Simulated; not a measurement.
In the unnamed program at the LDA level (PAW), ZnSiP2 in the chalcopyrite structure (I-42d) relaxes to a = 5.306 Å, c = 10.381 Å. Zn has 4 nearest neighbours from 2.32 Å (tetrahedral); Si has 4 nearest neighbours from 2.24 Å (tetrahedral); P has 4 nearest neighbours from 2.24 Å (tetrahedral). Against the elements it lies at -0.33 eV/atom, with no fitted shifts.

It is gapped at this level: 1.11 eV (direct). The valence maximum lies at Γ and the conduction minimum at Γ. The electron mass is 0.24, 0.24, 1.5 mₑ (principal values). The hole mass is 0.17, 0.36, 0.36 mₑ (principal values).

An equation-of-state fit gives a bulk modulus of 97.8 GPa.

Measured, for comparison: gap (eV) 2.10 [single crystal, optical; temperature not stated; as given in Aaron D. Martinez, Emily L. Warren, Prashun Gorai et al., Energy & Environmental Science (2015), arXiv:1506.05371] against 1.11; a (Å) 5.399 [room temperature; 293 K; as given in Aaron D. Martinez, Emily L. Warren, Prashun Gorai et al., Energy & Environmental Science (2015), arXiv:1506.05371] against 5.306; c (Å) 10.450 [room temperature; 293 K; as given in Aaron D. Martinez, Emily L. Warren, Prashun Gorai et al., Energy & Environmental Science (2015), arXiv:1506.05371] against 10.381. The calculation is for a static lattice.

Symmetry was held in the LDA relaxation. The references are the lowest solids computed at this level, not always the standard phases.

Potentials: the later of the program's two PAW sets.
